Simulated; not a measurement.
# BH₂O (doublet): the correlation ladder at distance O2–H4 = 2.617 Å, cc-pVDZ

Aim: climb from Hartree-Fock through coupled cluster and multireference methods for BH₂O (doublet) at one geometry and basis, and see what each rung misses.

Computed with an electronic-structure code, Gaussian basis. Level: cc-pVDZ, core rule «outside noble gas», up to 2 orbitals frozen.

To be run: UHF; CCSD(T) on ROHF; CCSD(T) on UHF; BCCD(T) on ROHF; CISD; CCSDT(Q) on ROHF; CCSDT(Q) on UHF; CASSCF and MRCISD+Q, 3 electrons in 3 orbitals; CASSCF and NEVPT2, 3 electrons in 3 orbitals; CASSCF and MRCISD+Q, 11 electrons in 10 orbitals; CASSCF and NEVPT2, 11 electrons in 10 orbitals.

39 further runs of the same task are left out: 12 for a known fault of the program, 3 for a mislabelled method, 19 that didn't finish, 5 set aside as unsound or not needed.

### 1 The system

The geometry derives from a PBE0/def2-TZVP stationary point (not a proven minimum). One bond is set to the value named and the two fragments are kept rigid.

4 atoms, charge 0, spin multiplicity 2.

Atoms are counted from 1 here; the program's logs count them from 0.

Bond lengths: B1–O2 1.333 Å, B1–H3 1.201 Å. Angles: O2–B1–H3 121.0°.

In the tables R marks a restricted open-shell determinant and U an unrestricted one; 'pair' is the active space of 3 electrons in 3 orbitals; 'valence' is the active space of 11 electrons in 10 orbitals; energies count from the table's Hartree-Fock row.

### 2 UHF

Contents of in.yaml:

```yaml
crystal:
  periodic: [false, false, false]
  atoms:
    - {symbol: B, position_ang: [0.000000, -0.195497, 0.780377]}
    - {symbol: O, position_ang: [0.000000, 0.203663, -0.491511]}
    - {symbol: H, position_ang: [0.000000, 0.601904, 1.678024]}
    - {symbol: H, position_ang: [0.000000, -1.737852, -2.246278]}
basis:
  gaussian: {orbitals: cc-pVDZ}
magnetization: {spin_polarized: true, initial_magnetization: 1}
hamiltonian: {xc: hf}
output: {orbitals: {seedname: orbitals}}
```

Command:

```bash
$ dft run in.yaml --threads 1 --pin off --events-out ev --progress --plain --max-ram 2393MiB
```

The log of the run:

```text
Functional definition: HF
  name "HF"
  cite "Fock, Z. Phys. 61, 126 (1930) doi:10.1007/BF01340294"
  parent pbe
  exchange = exact_x
  correlation = 0
346 factors; integrals over basis functions are off by at most 1.1e-3 eV
mean field evaluation 1: about -2732.7384 eV, gradient 3.0e1 eV
mean field evaluation 2: about -2732.7406 eV, gradient 3.0e1 eV
mean field evaluation 4: about -2737.1775 eV, gradient 2.2e0 eV
mean field evaluation 8: about -2737.2470 eV, gradient 2.6e-1 eV
mean field evaluation 16: about -2737.5010 eV, gradient 6.8e-3 eV
mean field evaluation 32: about -2737.5009 eV, gradient 5.0e-2 eV
mean field evaluation 64: about -2737.1115 eV, gradient 1.6e0 eV
mean field evaluation 96: about -2735.7233 eV, gradient 2.0e0 eV
mean field evaluation 128: about -2737.2385 eV, gradient 3.0e-3 eV
mean field -2737.50367030 eV, -100.6014043370 hartree, gradient 1.3e-5 eV, S^2 1.320373; 5 other end points of the search recorded, 0 dependent functions left out
reference -2737.50367030 eV, -100.6014043370 hartree; 8, 7 occupied and 30, 31 virtual orbitals, 346 factors
Total energy: -2737.50367030 eV, -100.6014043370 hartree
```

Wall time 0.45 s (1 thread of Arm Neoverse V1, shared host).

From the report: ⟨S²⟩ of the determinant 1.320 (pure doublet: 0.75). The determinant is far from a pure spin state, so its energy mixes those of several spin states (harmless only where they are near-degenerate, as at dissociation).

### 3 CCSD(T) on ROHF

Changes to in.yaml since step 2:

```diff
@@ -9,4 +9,3 @@
   gaussian: {orbitals: cc-pVDZ}
-magnetization: {spin_polarized: true, initial_magnetization: 1}
-hamiltonian: {xc: hf}
-output: {orbitals: {seedname: orbitals}}
+magnetization: {spin_polarized: false, initial_magnetization: 1}
+correlation: {method: ccsd_t, electrons: outside_noble_gas}
```

The command is unchanged.

The log of the run (excerpt; [...] marks lines left out):

```text
Functional definition: HF
  name "HF"
  cite "Fock, Z. Phys. 61, 126 (1930) doi:10.1007/BF01340294"
  parent pbe
[...]
346 factors; integrals over basis functions are off by at most 1.1e-3 eV
[...]
mean field -2737.23738848 eV, -100.5916186604 hartree, gradient 2.3e-6 eV, S^2 0.750000; 0 other end points of the search recorded, 0 dependent functions left out
[...]
determinant -2737.23738848 eV, -100.5916186604 hartree, with singles and doubles -2745.31631395 eV, -100.8885136955 hartree
determinant -2736.91559749 eV, -100.5797930598 hartree, with singles and doubles -2745.30821678 eV, -100.8882161300 hartree
determinant -2736.91559749 eV, -100.5797930598 hartree, with singles and doubles -2745.30788865 eV, -100.8882040712 hartree
determinant -2737.23738848 eV, -100.5916186604 hartree, with singles and doubles -2745.31684005 eV, -100.8885330294 hartree
unrestricted determinant -2737.50367030 eV, -100.6014043370 hartree, S^2 1.3204
2 core orbitals not correlated: weight in the atoms' cores, before any rotation towards them, 1.000 or more for the frozen orbitals, at most 0.000 for the correlated occupied ones
reference -2737.23738848 eV, -100.5916186604 hartree; 6, 5 occupied and 30, 31 virtual orbitals, 346 factors
second order -8.00367536 eV of doubles, -0.00089999 eV of singles
cycle   1  -8.07944803 eV  change    3.5e-6 eV  update   3.7e-6
perturbative correction -0.38399631 eV, -0.0141116041 hartree
Total energy: -2745.70083282 eV, -100.9026445032 hartree
```

Run time: 2.5 s. Hardware: 1 thread of Arm Neoverse V1, shared host.

From the report: correlation -8.4634 eV; T1 0.033; largest double amplitude 0.09.

### 4 CCSD(T) on UHF

Changes to in.yaml since step 3:

```diff
@@ -9,3 +9,3 @@
   gaussian: {orbitals: cc-pVDZ}
-magnetization: {spin_polarized: false, initial_magnetization: 1}
+magnetization: {spin_polarized: true, initial_magnetization: 1}
 correlation: {method: ccsd_t, electrons: outside_noble_gas}
```

Same command.

The log of the run (excerpt; [...] marks lines left out):

```text
Functional definition: HF
  name "HF"
  cite "Fock, Z. Phys. 61, 126 (1930) doi:10.1007/BF01340294"
  parent pbe
[...]
346 factors; integrals over basis functions are off by at most 1.1e-3 eV
[...]
mean field -2737.50367030 eV, -100.6014043370 hartree, gradient 2.1e-6 eV, S^2 1.320373; 18 other end points of the search recorded, 0 dependent functions left out
determinant -2737.50367030 eV, -100.6014043370 hartree, with singles and doubles -2745.23122524 eV, -100.8853867429 hartree
determinant -2737.50098483 eV, -100.6013056478 hartree, with singles and doubles -2745.23358442 eV, -100.8854734411 hartree
determinant -2735.99058230 eV, -100.5457993785 hartree, with singles and doubles -2742.11339009 eV, -100.7708084147 hartree
determinant -2735.27046138 eV, -100.5193354229 hartree, with singles and doubles -2741.28185595 eV, -100.7402500986 hartree
determinant -2735.15183847 eV, -100.5149761114 hartree, with singles and doubles -2741.13188133 eV, -100.7347386328 hartree
determinant -2735.14982970 eV, -100.5149022903 hartree, with singles and doubles -2741.12900263 eV, -100.7346328427 hartree
determinant -2737.50367030 eV, -100.6014043370 hartree, with singles and doubles -2745.30566569 eV, -100.8881223792 hartree
determinant -2737.50098483 eV, -100.6013056478 hartree, with singles and doubles -2745.30614153 eV, -100.8881398657 hartree
2 core orbitals not correlated: weight in the atoms' cores, before any rotation towards them, 1.000 or more for the frozen orbitals, at most 0.000 for the correlated occupied ones
reference -2737.50098483 eV, -100.6013056478 hartree; 6, 5 occupied and 30, 31 virtual orbitals, 346 factors
second order -6.52767140 eV of doubles, -0.00000000 eV of singles
cycle   1  -7.80515502 eV  change    1.7e-6 eV  update   4.8e-6
perturbative correction -0.31726961 eV, -0.0116594431 hartree
Total energy: -2745.62340946 eV, -100.8997992473 hartree
```

Wall time 4.2 s (1 thread of Arm Neoverse V1, shared host).

From the report: ⟨S²⟩ of the determinant 1.310 (pure doublet: 0.75); correlation -8.1224 eV; T1 0.101; largest double amplitude 0.10. The determinant is far from a pure spin state, so its energy mixes those of several spin states (harmless only where they are near-degenerate, as at dissociation).

### 5 BCCD(T) on ROHF

Changes to in.yaml since step 4:

```diff
@@ -9,3 +9,3 @@
   gaussian: {orbitals: cc-pVDZ}
-magnetization: {spin_polarized: true, initial_magnetization: 1}
-correlation: {method: ccsd_t, electrons: outside_noble_gas}
+magnetization: {spin_polarized: false, initial_magnetization: 1}
+correlation: {method: bccd_t, electrons: outside_noble_gas}
```

Same command.

The log of the run (excerpt; [...] marks lines left out):

```text
Functional definition: HF
  name "HF"
  cite "Fock, Z. Phys. 61, 126 (1930) doi:10.1007/BF01340294"
  parent pbe
[...]
346 factors; integrals over basis functions are off by at most 1.1e-3 eV
[...]
mean field -2737.23738848 eV, -100.5916186604 hartree, gradient 2.3e-6 eV, S^2 0.750000; 0 other end points of the search recorded, 0 dependent functions left out
[...]
determinant -2737.23738848 eV, -100.5916186604 hartree, with singles and doubles -2745.31631395 eV, -100.8885136955 hartree
determinant -2736.91559749 eV, -100.5797930598 hartree, with singles and doubles -2745.30821678 eV, -100.8882161300 hartree
determinant -2736.91559749 eV, -100.5797930598 hartree, with singles and doubles -2745.30788865 eV, -100.8882040712 hartree
determinant -2737.23738848 eV, -100.5916186604 hartree, with singles and doubles -2745.31684005 eV, -100.8885330294 hartree
unrestricted determinant -2737.50367030 eV, -100.6014043370 hartree, S^2 1.3204
2 core orbitals not correlated: weight in the atoms' cores, before any rotation towards them, 1.000 or more for the frozen orbitals, at most 0.000 for the correlated occupied ones
reference -2737.23738848 eV, -100.5916186604 hartree; 6, 5 occupied and 30, 31 virtual orbitals, 346 factors
second order -8.00367536 eV of doubles, -0.00089999 eV of singles
cycle   1  -7.98188017 eV  change    9.8e-2 eV  update   4.4e-2
[...]
cycle  10  -8.01121839 eV  change   -1.3e-7 eV  update   6.3e-6
perturbative correction -0.44929850 eV, -0.0165114153 hartree
Total energy: -2745.69790536 eV, -100.9025369212 hartree
```

Run time: 2.8 s. Hardware: 1 thread of Arm Neoverse V1, shared host.

From the report: correlation -8.4605 eV; largest double amplitude 0.09.

### 6 CISD

Changes to in.yaml since step 5:

```diff
@@ -10,2 +10,2 @@
 magnetization: {spin_polarized: false, initial_magnetization: 1}
-correlation: {method: bccd_t, electrons: outside_noble_gas}
+correlation: {active_space: {ras: {orbitals: [5, 1, 30], electrons: 11, max_holes: 2, max_particles: 2}, fixed_orbitals: true}}
```

Same command.

The log of the run:

```text
Functional definition: HF
  name "HF"
  cite "Fock, Z. Phys. 61, 126 (1930) doi:10.1007/BF01340294"
  parent pbe
  exchange = exact_x
  correlation = 0
346 factors; integrals over basis functions are off by at most 1.1e-3 eV
mean field evaluation 1: about -2732.6409 eV, gradient 4.2e1 eV
mean field evaluation 2: about -2732.6431 eV, gradient 4.2e1 eV
mean field evaluation 4: about -2737.1904 eV, gradient 2.7e0 eV
mean field evaluation 8: about -2737.2369 eV, gradient 1.7e-1 eV
mean field -2737.23738848 eV, -100.5916186604 hartree, gradient 2.3e-6 eV, S^2 0.750000; 0 other end points of the search recorded, 0 dependent functions left out
reference -2737.23738848 eV, -100.5916186604 hartree; 8, 7 occupied and 30, 31 virtual orbitals, 346 factors
state -2744.71416357 eV, -100.8663850772 hartree
Total energy: -2744.71416357 eV, -100.8663850772 hartree
```

Wall time 1.4 s (1 thread of Arm Neoverse V1, shared host).

From the report: 31,235 determinants.

### 7 CCSDT(Q) on ROHF

Changes to in.yaml since step 6:

```diff
@@ -10,2 +10,2 @@
 magnetization: {spin_polarized: false, initial_magnetization: 1}
-correlation: {active_space: {ras: {orbitals: [5, 1, 30], electrons: 11, max_holes: 2, max_particles: 2}, fixed_orbitals: true}}
+correlation: {method: ccsdt_q, electrons: outside_noble_gas}
```

Same command.

The log of the run (excerpt; [...] marks lines left out):

```text
Functional definition: HF
  name "HF"
  cite "Fock, Z. Phys. 61, 126 (1930) doi:10.1007/BF01340294"
  parent pbe
[...]
651 factors; integrals over basis functions are off by at most 1.4e-7 eV
[...]
mean field -2737.23745697 eV, -100.5916211775 hartree, gradient 2.3e-6 eV, S^2 0.750000; 0 other end points of the search recorded, 0 dependent functions left out
[...]
determinant -2737.23745697 eV, -100.5916211775 hartree, with singles and doubles -2745.31637247 eV, -100.8885158459 hartree
determinant -2736.91566975 eV, -100.5797957154 hartree, with singles and doubles -2745.30827572 eV, -100.8882182958 hartree
determinant -2736.91566975 eV, -100.5797957154 hartree, with singles and doubles -2745.30794725 eV, -100.8882062248 hartree
determinant -2737.23745697 eV, -100.5916211775 hartree, with singles and doubles -2745.31689876 eV, -100.8885351869 hartree
unrestricted determinant -2737.50374038 eV, -100.6014069124 hartree, S^2 1.3204
2 core orbitals not correlated: weight in the atoms' cores, before any rotation towards them, 1.000 or more for the frozen orbitals, at most 0.000 for the correlated occupied ones
reference -2737.23745697 eV, -100.5916211775 hartree; 6, 5 occupied and 30, 31 virtual orbitals, 651 factors
second order -8.00369145 eV of doubles, -0.00089999 eV of singles
cycle   1  -7.50672475 eV  change    5.0e-1 eV  update   1.7e-1
[...]
cycle  22  -8.48293187 eV  change   -1.1e-6 eV  update   7.7e-7
perturbative correction -0.02853247 eV, -0.0010485489 hartree
Total energy: -2745.74892131 eV, -100.9044117226 hartree
```

Run time: 27 s. Hardware: 1 thread of Arm Neoverse V1, shared host; peak memory 0.41 GiB.

From the report: correlation -8.5115 eV; T1 0.032; largest double amplitude 0.11.

(Part 1 of 2 ends here.)
